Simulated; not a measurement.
# AlLiH2 (singlet): PBE, r2SCAN, PBE0, B3LYP, r2SCANh, wB97M-V, B2PLYP, RPA-PBE over vertical spin and charge gaps, cc-pVDZ

How well do these functionals follow the top wave-function level for AlLiH2 (singlet) over vertical spin and charge gaps?

Program: an electronic-structure code, Gaussian basis. Level of theory: cc-pVDZ, all electrons in the functionals, frozen cores in the correlation of double hybrids and RPA. These are calculated values, not measurements.

To be run: PBE, r2SCAN, PBE0, B3LYP, r2SCANh, wB97M-V, B2PLYP, RPA-PBE, at charge 0, singlet; charge 0, triplet; charge 1, doublet (not every functional at every point).

17 further runs of the same task are left out: 8 for a known fault of the program, 3 that didn't finish, 6 set aside as unsound or not needed. Runs told in other sessions of the task aren't counted.

## (1) The geometry

The geometry is a PBE0/def2-TZVP stationary point (not a proven minimum).

4 atoms, charge 0, spin multiplicity 1.

Atoms are counted from 1 here; the program's logs count them from 0.

Bond lengths: Al1–H3 1.618 Å, Al1–H4 1.618 Å. Angles: H3–Al1–H4 107.9°.

No dispersion term is added; wB97M-V holds VV10 nonlocal correlation. B3LYP takes the VWN-RPA correlation.

The geometry shown and the zero of energy belong to the point charge 0, singlet. The yardstick, FCI, and other wave-function levels (R restricted, U unrestricted, valence and pair active spaces) come from earlier runs.

## (2) PBE, charge 0, singlet

Input file in.yaml:

```yaml
crystal:
  periodic: [false, false, false]
  atoms:
    - {symbol: Al, position_ang: [0.000000, 0.000000, 0.456228]}
    - {symbol: Li, position_ang: [0.000000, 0.000000, -2.182594]}
    - {symbol: H, position_ang: [0.000000, 1.307862, 1.408637]}
    - {symbol: H, position_ang: [0.000000, -1.307862, 1.408637]}
basis:
  gaussian: {orbitals: cc-pVDZ}
magnetization: {spin_polarized: true, initial_magnetization: 0}
hamiltonian: {xc: {name: PBE}}
output: {orbitals: {seedname: orbitals}}
```

The run is started by

```bash
> dft run in.yaml --threads 1 --pin off --events-out ev --progress --plain --max-ram 2393MiB
```

Log:

```text
Functional definition: PBE
  name "PBE"
  cite "Perdew, Burke & Ernzerhof, Phys. Rev. Lett. 77, 3865 (1996) doi:10.1103/PhysRevLett.77.3865"
  parent pbe
  parameter kappa = 0.804
  parameter beta = 0.06672455060314922
  exchange = pbe_x(kappa = kappa, mu = beta*pi^2/3)
  correlation = pbe_c(beta = beta)
494 factors; their error is unknown
mean field evaluation 1: about -6826.7079 eV, gradient 1.1e1 eV
mean field evaluation 2: about -6826.0070 eV, gradient 1.1e1 eV
mean field evaluation 4: about -6828.1958 eV, gradient 5.9e-1 eV
mean field evaluation 8: about -6828.1717 eV, gradient 4.7e-2 eV
mean field evaluation 16: about -6828.1718 eV, gradient 6.5e-6 eV
mean field -6828.17177035 eV, -250.9306842594 hartree, gradient 6.4e-6 eV, S^2 0.000000; 1 other end points of the search recorded, 0 dependent functions left out
reference -6828.17181532 eV, -250.9306859118 hartree; 9, 9 occupied and 33, 33 virtual orbitals, 494 factors
Total energy: -6828.17181532 eV, -250.9306859118 hartree
```

Wall time 1.3 s (1 thread of Intel Xeon at 2.60GHz, shared host).

From the report: ⟨S²⟩ of the determinant 0.000 (pure singlet: 0.00).

## (3) PBE, charge 0, triplet

Changes to in.yaml since step 2:

```diff
@@ -9,3 +9,3 @@
   gaussian: {orbitals: cc-pVDZ}
-magnetization: {spin_polarized: true, initial_magnetization: 0}
+magnetization: {spin_polarized: true, initial_magnetization: 2}
 hamiltonian: {xc: {name: PBE}}
```

The command is unchanged.

Log:

```text
Functional definition: PBE
  name "PBE"
  cite "Perdew, Burke & Ernzerhof, Phys. Rev. Lett. 77, 3865 (1996) doi:10.1103/PhysRevLett.77.3865"
  parent pbe
  parameter kappa = 0.804
  parameter beta = 0.06672455060314922
  exchange = pbe_x(kappa = kappa, mu = beta*pi^2/3)
  correlation = pbe_c(beta = beta)
494 factors; their error is unknown
mean field evaluation 1: about -6824.9631 eV, gradient 1.1e1 eV
mean field evaluation 2: about -6814.7895 eV, gradient 2.2e1 eV
mean field evaluation 4: about -6826.7711 eV, gradient 1.3e0 eV
mean field evaluation 8: about -6826.7954 eV, gradient 1.4e-2 eV
mean field evaluation 16: about -6826.7689 eV, gradient 3.0e-5 eV
mean field evaluation 32: about -6826.5127 eV, gradient 1.1e0 eV
mean field -6826.76889704 eV, -250.8791296159 hartree, gradient 3.6e-6 eV, S^2 2.001906; 4 other end points of the search recorded, 0 dependent functions left out
reference -6826.76895544 eV, -250.8791317622 hartree; 10, 8 occupied and 32, 34 virtual orbitals, 494 factors
Total energy: -6826.76895544 eV, -250.8791317622 hartree
```

It took 2.5 s on 1 thread of Intel Xeon at 2.60GHz, shared host.

From the report: ⟨S²⟩ of the determinant 2.002 (pure triplet: 2.00).

From charge 0, singlet: +32.4 kcal/mol.

## (4) PBE, charge 1, doublet

Changes to in.yaml since step 3:

```diff
@@ -9,3 +9,4 @@
   gaussian: {orbitals: cc-pVDZ}
-magnetization: {spin_polarized: true, initial_magnetization: 2}
+total_charge: 1
+magnetization: {spin_polarized: true, initial_magnetization: 1}
 hamiltonian: {xc: {name: PBE}}
```

Same command.

Log:

```text
Functional definition: PBE
  name "PBE"
  cite "Perdew, Burke & Ernzerhof, Phys. Rev. Lett. 77, 3865 (1996) doi:10.1103/PhysRevLett.77.3865"
  parent pbe
  parameter kappa = 0.804
  parameter beta = 0.06672455060314922
  exchange = pbe_x(kappa = kappa, mu = beta*pi^2/3)
  correlation = pbe_c(beta = beta)
494 factors; their error is unknown
mean field evaluation 1: about -6819.1821 eV, gradient 1.3e1 eV
mean field evaluation 2: about -6818.0892 eV, gradient 1.6e1 eV
mean field evaluation 4: about -6821.3148 eV, gradient 4.5e-1 eV
mean field evaluation 8: about -6821.2894 eV, gradient 3.7e-3 eV
mean field evaluation 16: about -6818.4259 eV, gradient 7.0e0 eV
mean field -6821.28937025 eV, -250.6777607208 hartree, gradient 2.9e-6 eV, S^2 0.751919; 0 other end points of the search recorded, 0 dependent functions left out
reference -6821.28945431 eV, -250.6777638099 hartree; 9, 8 occupied and 33, 34 virtual orbitals, 494 factors
Total energy: -6821.28945431 eV, -250.6777638099 hartree
```

It took 1 s on 1 thread of Intel Xeon at 2.60GHz, shared host.

From the report: ⟨S²⟩ of the determinant 0.752 (pure doublet: 0.75).

From charge 0, singlet: +158.7 kcal/mol.

## (5) r2SCAN, charge 0, singlet

Changes to in.yaml since step 4:

```diff
@@ -9,5 +9,3 @@
   gaussian: {orbitals: cc-pVDZ}
-total_charge: 1
-magnetization: {spin_polarized: true, initial_magnetization: 1}
-hamiltonian: {xc: {name: PBE}}
-output: {orbitals: {seedname: orbitals}}
+magnetization: {spin_polarized: true, initial_magnetization: 0}
+hamiltonian: {xc: {name: r2SCAN}}
```

Launched as before.

Log:

```text
Functional definition: r2SCAN
  name "r2SCAN"
  cite "Furness, Kaplan, Ning, Perdew & Sun, J. Phys. Chem. Lett. 11, 8208 (2020) doi:10.1021/acs.jpclett.0c02405"
  cite "Furness, Kaplan, Ning, Perdew & Sun, J. Phys. Chem. Lett. 11, 9248 (2020) doi:10.1021/acs.jpclett.0c03077"
  parent r2scan
  parameter k0 = 0.174
  parameter k1 = 0.065
  parameter a1 = 4.9479
  exchange = r2scan_x(k0 = k0, k1 = k1, a1 = a1)
  correlation = r2scan_c
494 factors; their error is unknown
mean field evaluation 1: about -6830.7188 eV, gradient 8.9e0 eV
mean field evaluation 2: about -6831.2973 eV, gradient 6.0e0 eV
mean field evaluation 4: about -6831.7825 eV, gradient 8.6e-2 eV
mean field evaluation 8: about -6831.7549 eV, gradient 1.6e-3 eV
mean field evaluation 16: about -6831.7549 eV, gradient 3.5e-6 eV
mean field -6831.75489628 eV, -251.0623617084 hartree, gradient 3.5e-6 eV, S^2 0.000000; 2 other end points of the search recorded, 0 dependent functions left out
reference -6831.75493240 eV, -251.0623630360 hartree; 9, 9 occupied and 33, 33 virtual orbitals, 494 factors
Total energy: -6831.75493240 eV, -251.0623630360 hartree
```

Run time: 3.8 s. Hardware: 1 thread of Intel Xeon at 2.60GHz, shared host.

From the report: ⟨S²⟩ of the determinant 0.000 (pure singlet: 0.00).

## (6) r2SCAN, charge 0, triplet

Changes to in.yaml since step 5:

```diff
@@ -9,3 +9,4 @@
   gaussian: {orbitals: cc-pVDZ}
-magnetization: {spin_polarized: true, initial_magnetization: 0}
+magnetization: {spin_polarized: true, initial_magnetization: 2}
 hamiltonian: {xc: {name: r2SCAN}}
+output: {forces: true}
```

Same command.

Log, cut to the lines that bear on the results:

```text
Functional definition: r2SCAN
  name "r2SCAN"
  cite "Furness, Kaplan, Ning, Perdew & Sun, J. Phys. Chem. Lett. 11, 8208 (2020) doi:10.1021/acs.jpclett.0c02405"
  cite "Furness, Kaplan, Ning, Perdew & Sun, J. Phys. Chem. Lett. 11, 9248 (2020) doi:10.1021/acs.jpclett.0c03077"
  parent r2scan
[...]
494 factors; their error is unknown
[...]
mean field -6830.50238760 eV, -251.0163328634 hartree, gradient 2.0e-6 eV, S^2 2.003145; 4 other end points of the search recorded, 0 dependent functions left out
[...]
reference -6830.50242319 eV, -251.0163341712 hartree; 10, 8 occupied and 32, 34 virtual orbitals, 494 factors
Total energy: -6830.50242319 eV, -251.0163341712 hartree
Atom 0 at     0.000000     0.000000     0.456228 Å, force    -0.000000    -0.000000     0.948052 eV/Å
Atom 1 at     0.000000     0.000000    -2.182594 Å, force     0.000000    -0.000000     0.152410 eV/Å
Atom 2 at     0.000000     1.307862     1.408637 Å, force     0.000000     0.267594    -0.550231 eV/Å
Atom 3 at     0.000000    -1.307862     1.408637 Å, force    -0.000000    -0.267594    -0.550231 eV/Å
Dipole moment:    -0.000000    -0.000000    -1.495232 e Å
```

Wall time 5 s (1 thread of Intel Xeon at 2.60GHz, shared host).

From the report: ⟨S²⟩ of the determinant 2.003 (pure triplet: 2.00).

From charge 0, singlet: +28.9 kcal/mol.

## (7) r2SCAN, charge 1, doublet

Changes to in.yaml since step 6:

```diff
@@ -9,3 +9,4 @@
   gaussian: {orbitals: cc-pVDZ}
-magnetization: {spin_polarized: true, initial_magnetization: 2}
+total_charge: 1
+magnetization: {spin_polarized: true, initial_magnetization: 1}
 hamiltonian: {xc: {name: r2SCAN}}
```

Launched as before.

Log, cut to the lines that bear on the results:

```text
Functional definition: r2SCAN
  name "r2SCAN"
  cite "Furness, Kaplan, Ning, Perdew & Sun, J. Phys. Chem. Lett. 11, 8208 (2020) doi:10.1021/acs.jpclett.0c02405"
  cite "Furness, Kaplan, Ning, Perdew & Sun, J. Phys. Chem. Lett. 11, 9248 (2020) doi:10.1021/acs.jpclett.0c03077"
  parent r2scan
[...]
494 factors; their error is unknown
[...]
mean field -6825.00590559 eV, -250.8143408753 hartree, gradient 1.5e-5 eV, S^2 0.754469; 0 other end points of the search recorded, 0 dependent functions left out
[...]
reference -6825.00594282 eV, -250.8143422433 hartree; 9, 8 occupied and 33, 34 virtual orbitals, 494 factors
Total energy: -6825.00594282 eV, -250.8143422433 hartree
Atom 0 at     0.000000     0.000000     0.456228 Å, force    -0.000000    -0.000000     2.320923 eV/Å
Atom 1 at     0.000000     0.000000    -2.182594 Å, force     0.000000    -0.000000    -0.860100 eV/Å
Atom 2 at     0.000000     1.307862     1.408637 Å, force     0.000000     0.210532    -0.730411 eV/Å
Atom 3 at     0.000000    -1.307862     1.408637 Å, force     0.000000    -0.210532    -0.730411 eV/Å
Dipole moment:    -0.000000    -0.000000    -1.892220 e Å
```

It took 2.3 s on 1 thread of Intel Xeon at 2.60GHz, shared host.

From the report: ⟨S²⟩ of the determinant 0.754 (pure doublet: 0.75).

From charge 0, singlet: +155.6 kcal/mol.

## (8) PBE0, charge 0, singlet

Changes to in.yaml since step 7:

```diff
@@ -9,5 +9,4 @@
   gaussian: {orbitals: cc-pVDZ}
-total_charge: 1
-magnetization: {spin_polarized: true, initial_magnetization: 1}
-hamiltonian: {xc: {name: r2SCAN}}
-output: {forces: true}
+magnetization: {spin_polarized: true, initial_magnetization: 0}
+hamiltonian: {xc: {name: PBE0}}
+output: {orbitals: {seedname: orbitals}}
```

Launched as before.

Log:

```text
Functional definition: PBE0
  name "PBE0"
  cite "Adamo & Barone, J. Chem. Phys. 110, 6158 (1999) doi:10.1063/1.478522"
  cite "Perdew, Burke & Ernzerhof, Phys. Rev. Lett. 77, 3865 (1996) doi:10.1103/PhysRevLett.77.3865"
  parent pbe
  parameter a = 0.25
  parameter kappa = 0.804
  parameter beta = 0.06672455060314922
  exchange = (1 - a)*pbe_x(kappa = kappa, mu = beta*pi^2/3) + a*exact_x
  correlation = pbe_c(beta = beta)
396 factors; integrals over basis functions are off by at most 1.1e-3 eV
mean field evaluation 1: about -6828.2459 eV, gradient 7.9e0 eV
mean field evaluation 2: about -6828.8641 eV, gradient 3.7e0 eV
mean field evaluation 4: about -6829.0497 eV, gradient 3.4e-1 eV
mean field evaluation 8: about -6829.0724 eV, gradient 5.6e-3 eV
mean field evaluation 16: about -6829.0724 eV, gradient 4.5e-5 eV
mean field -6829.07241689 eV, -250.9637824091 hartree, gradient 6.3e-6 eV, S^2 0.000000; 1 other end points of the search recorded, 0 dependent functions left out
reference -6829.07245097 eV, -250.9637836616 hartree; 9, 9 occupied and 33, 33 virtual orbitals, 396 factors
Total energy: -6829.07245097 eV, -250.9637836616 hartree
```

It took 1.8 s on 1 thread of Intel Xeon at 2.60GHz, shared host.

From the report: ⟨S²⟩ of the determinant 0.000 (pure singlet: 0.00).

## (9) PBE0, charge 0, triplet

Changes to in.yaml since step 8:

```diff
@@ -9,4 +9,4 @@
   gaussian: {orbitals: cc-pVDZ}
-magnetization: {spin_polarized: true, initial_magnetization: 0}
+magnetization: {spin_polarized: true, initial_magnetization: 2}
 hamiltonian: {xc: {name: PBE0}}
-output: {orbitals: {seedname: orbitals}}
+output: {forces: true, orbitals: {seedname: orbitals}}
```

The command is unchanged.

Log, cut to the lines that bear on the results:

```text
Functional definition: PBE0
  name "PBE0"
  cite "Adamo & Barone, J. Chem. Phys. 110, 6158 (1999) doi:10.1063/1.478522"
  cite "Perdew, Burke & Ernzerhof, Phys. Rev. Lett. 77, 3865 (1996) doi:10.1103/PhysRevLett.77.3865"
  parent pbe
[...]
396 factors; integrals over basis functions are off by at most 1.1e-3 eV
[...]
mean field -6827.63655270 eV, -250.9110153735 hartree, gradient 1.6e-5 eV, S^2 2.001393; 5 other end points of the search recorded, 0 dependent functions left out
[...]
reference -6827.63659783 eV, -250.9110170321 hartree; 10, 8 occupied and 32, 34 virtual orbitals, 396 factors
Total energy: -6827.63659783 eV, -250.9110170321 hartree
Atom 0 at     0.000000     0.000000     0.456228 Å, force    -0.000000    -0.000000     0.903164 eV/Å
Atom 1 at     0.000000     0.000000    -2.182594 Å, force     0.000000     0.000000     0.173350 eV/Å
Atom 2 at     0.000000     1.307862     1.408637 Å, force     0.000000     0.276957    -0.538257 eV/Å
Atom 3 at     0.000000    -1.307862     1.408637 Å, force     0.000000    -0.276957    -0.538257 eV/Å
Dipole moment:    -0.000000    -0.000000    -1.422007 e Å
```

Run time: 5 s. Hardware: 1 thread of Intel Xeon at 2.60GHz, shared host.

From the report: ⟨S²⟩ of the determinant 2.001 (pure triplet: 2.00).

From charge 0, singlet: +33.1 kcal/mol.

Orbitals, density, ELF and potential are computed afterwards from the orbital file.

Frontier orbitals at PBE0/cc-pVDZ (alpha spin), with the share of their density that lies nearest to each atom:

```
orbital  energy (eV)                                    lies on
   HOMO        -3.72  Al1 51 %; Li2 33 %; H3, H4 about 8 % each
   LUMO        -1.90                                   Li2 92 %
```

ELF in a plane through or near 4 of the atoms.

Values, 10 rows by 14 columns:
```
0.00 0.00 0.00 0.00 0.00 0.00 0.00 0.00 0.00 0.00 0.00 0.00 0.00 0.00
0.00 0.00 0.00 0.00 0.00 0.00 0.00 0.07 0.35 0.22 0.01 0.00 0.00 0.00
0.00 0.00 0.00 0.00 0.00 0.02 0.06 0.77 1.00 0.99 0.53 0.00 0.00 0.00
0.00 0.00 0.00 0.00 0.04 0.23 0.29 0.95 1.00 1.00 0.94 0.03 0.00 0.00
0.00 0.00 0.00 0.24 0.07 0.65 0.19 0.14 0.84 0.95 0.36 0.01 0.00 0.00
0.00 0.00 0.00 0.97 0.80 0.72 0.10 0.71 0.09 0.32 0.05 0.00 0.00 0.00
0.00 0.00 0.00 0.00 0.01 0.51 0.35 0.45 1.00 1.00 0.75 0.02 0.00 0.00
0.00 0.00 0.00 0.00 0.02 0.07 0.15 0.94 1.00 1.00 0.90 0.02 0.00 0.00
0.00 0.00 0.00 0.00 0.00 0.00 0.01 0.30 0.83 0.72 0.08 0.00 0.00 0.00
0.00 0.00 0.00 0.00 0.00 0.00 0.00 0.00 0.01 0.00 0.00 0.00 0.00 0.00
```
The map spans 10.1 Å across and 7.8 Å up, centred on the molecule. Atoms in the plane (x, y in Å): Al1 (0.2, 0.0), Li2 (-2.5, 0.0), H3 (1.1, 1.3), H4 (1.1, -1.3).

On the surface of density 0.002 e/bohr³ the electrostatic potential runs from -1.11 to 9.60 V.

The spin density lies nearest to Al1 49 %; Li2 35 %; H3, H4 about 8 % each.

## (10) PBE0, charge 1, doublet

Changes to in.yaml since step 9:

```diff
@@ -9,3 +9,4 @@
   gaussian: {orbitals: cc-pVDZ}
-magnetization: {spin_polarized: true, initial_magnetization: 2}
+total_charge: 1
+magnetization: {spin_polarized: true, initial_magnetization: 1}
 hamiltonian: {xc: {name: PBE0}}
```

The command is unchanged.

Log, cut to the lines that bear on the results:

```text
Functional definition: PBE0
  name "PBE0"
  cite "Adamo & Barone, J. Chem. Phys. 110, 6158 (1999) doi:10.1063/1.478522"
  cite "Perdew, Burke & Ernzerhof, Phys. Rev. Lett. 77, 3865 (1996) doi:10.1103/PhysRevLett.77.3865"
  parent pbe
[...]
396 factors; integrals over basis functions are off by at most 1.1e-3 eV
[...]
mean field -6822.17280623 eV, -250.7102263941 hartree, gradient 4.3e-5 eV, S^2 0.753011; 0 other end points of the search recorded, 0 dependent functions left out
[...]
reference -6822.17286822 eV, -250.7102286723 hartree; 9, 8 occupied and 33, 34 virtual orbitals, 396 factors
Total energy: -6822.17286822 eV, -250.7102286723 hartree
Atom 0 at     0.000000     0.000000     0.456228 Å, force    -0.000000    -0.000000     2.256380 eV/Å
Atom 1 at     0.000000     0.000000    -2.182594 Å, force     0.000000     0.000000    -0.827566 eV/Å
Atom 2 at     0.000000     1.307862     1.408637 Å, force     0.000000     0.240249    -0.714407 eV/Å
Atom 3 at     0.000000    -1.307862     1.408637 Å, force     0.000000    -0.240249    -0.714407 eV/Å
Dipole moment:    -0.000000    -0.000000    -1.870760 e Å
```

It took 1.6 s on 1 thread of Intel Xeon at 2.60GHz, shared host.

From the report: ⟨S²⟩ of the determinant 0.753 (pure doublet: 0.75).

From charge 0, singlet: +159.1 kcal/mol.

## (11) B3LYP, charge 0, singlet

Changes to in.yaml since step 10:

```diff
@@ -9,5 +9,3 @@
   gaussian: {orbitals: cc-pVDZ}
-total_charge: 1
-magnetization: {spin_polarized: true, initial_magnetization: 1}
-hamiltonian: {xc: {name: PBE0}}
-output: {forces: true, orbitals: {seedname: orbitals}}
+magnetization: {spin_polarized: true, initial_magnetization: 0}
+hamiltonian: {xc: {name: B3LYP}}
```

Same command.

Log, cut to the lines that bear on the results:

```text
Functional definition: B3LYP
  name "B3LYP"
  cite "Stephens, Devlin, Chabalowski & Frisch, J. Phys. Chem. 98, 11623 (1994) doi:10.1021/j100096a001"
  cite "Becke, Phys. Rev. A 38, 3098 (1988) doi:10.1103/PhysRevA.38.3098"
  cite "Lee, Yang & Parr, Phys. Rev. B 37, 785 (1988) doi:10.1103/PhysRevB.37.785"
  cite "Vosko, Wilk & Nusair, Can. J. Phys. 58, 1200 (1980) doi:10.1139/p80-159"
[...]
396 factors; integrals over basis functions are off by at most 1.1e-3 eV
[...]
mean field -6833.69232396 eV, -251.1335608626 hartree, gradient 9.3e-6 eV, S^2 0.000000; 1 other end points of the search recorded, 0 dependent functions left out
reference -6833.69256070 eV, -251.1335695625 hartree; 9, 9 occupied and 33, 33 virtual orbitals, 396 factors
Total energy: -6833.69256070 eV, -251.1335695625 hartree
```

Run time: 1.4 s. Hardware: 1 thread of Intel Xeon at 2.60GHz, shared host.

From the report: ⟨S²⟩ of the determinant 0.000 (pure singlet: 0.00).

## (12) B3LYP, charge 0, triplet

Changes to in.yaml since step 11:

```diff
@@ -9,3 +9,3 @@
   gaussian: {orbitals: cc-pVDZ}
-magnetization: {spin_polarized: true, initial_magnetization: 0}
+magnetization: {spin_polarized: true, initial_magnetization: 2}
 hamiltonian: {xc: {name: B3LYP}}
```

The command is unchanged.

Log, cut to the lines that bear on the results:

```text
Functional definition: B3LYP
  name "B3LYP"
  cite "Stephens, Devlin, Chabalowski & Frisch, J. Phys. Chem. 98, 11623 (1994) doi:10.1021/j100096a001"
  cite "Becke, Phys. Rev. A 38, 3098 (1988) doi:10.1103/PhysRevA.38.3098"
  cite "Lee, Yang & Parr, Phys. Rev. B 37, 785 (1988) doi:10.1103/PhysRevB.37.785"
  cite "Vosko, Wilk & Nusair, Can. J. Phys. 58, 1200 (1980) doi:10.1139/p80-159"
[...]
396 factors; integrals over basis functions are off by at most 1.1e-3 eV
[...]
mean field -6832.07552535 eV, -251.0741446097 hartree, gradient 8.6e-6 eV, S^2 2.001158; 5 other end points of the search recorded, 0 dependent functions left out
reference -6832.07576997 eV, -251.0741535992 hartree; 10, 8 occupied and 32, 34 virtual orbitals, 396 factors
Total energy: -6832.07576997 eV, -251.0741535992 hartree
```

Wall time 4.4 s (1 thread of Intel Xeon at 2.60GHz, shared host).

From the report: ⟨S²⟩ of the determinant 2.001 (pure triplet: 2.00).

From charge 0, singlet: +37.3 kcal/mol.

## (13) B3LYP, charge 1, doublet

Changes to in.yaml since step 12:

```diff
@@ -9,3 +9,4 @@
   gaussian: {orbitals: cc-pVDZ}
-magnetization: {spin_polarized: true, initial_magnetization: 2}
+total_charge: 1
+magnetization: {spin_polarized: true, initial_magnetization: 1}
 hamiltonian: {xc: {name: B3LYP}}
```

Launched as before.

Log, cut to the lines that bear on the results:

```text
Functional definition: B3LYP
  name "B3LYP"
  cite "Stephens, Devlin, Chabalowski & Frisch, J. Phys. Chem. 98, 11623 (1994) doi:10.1021/j100096a001"
  cite "Becke, Phys. Rev. A 38, 3098 (1988) doi:10.1103/PhysRevA.38.3098"
  cite "Lee, Yang & Parr, Phys. Rev. B 37, 785 (1988) doi:10.1103/PhysRevB.37.785"
  cite "Vosko, Wilk & Nusair, Can. J. Phys. 58, 1200 (1980) doi:10.1139/p80-159"
[...]
396 factors; integrals over basis functions are off by at most 1.1e-3 eV
[...]
mean field -6826.70853162 eV, -250.8769112278 hartree, gradient 4.7e-5 eV, S^2 0.753174; 0 other end points of the search recorded, 0 dependent functions left out
reference -6826.70884755 eV, -250.8769228380 hartree; 9, 8 occupied and 33, 34 virtual orbitals, 396 factors
Total energy: -6826.70884755 eV, -250.8769228380 hartree
```

Run time: 1.3 s. Hardware: 1 thread of Intel Xeon at 2.60GHz, shared host.

From the report: ⟨S²⟩ of the determinant 0.753 (pure doublet: 0.75).

From charge 0, singlet: +161.0 kcal/mol.

(Part 1 of 2 ends here.)
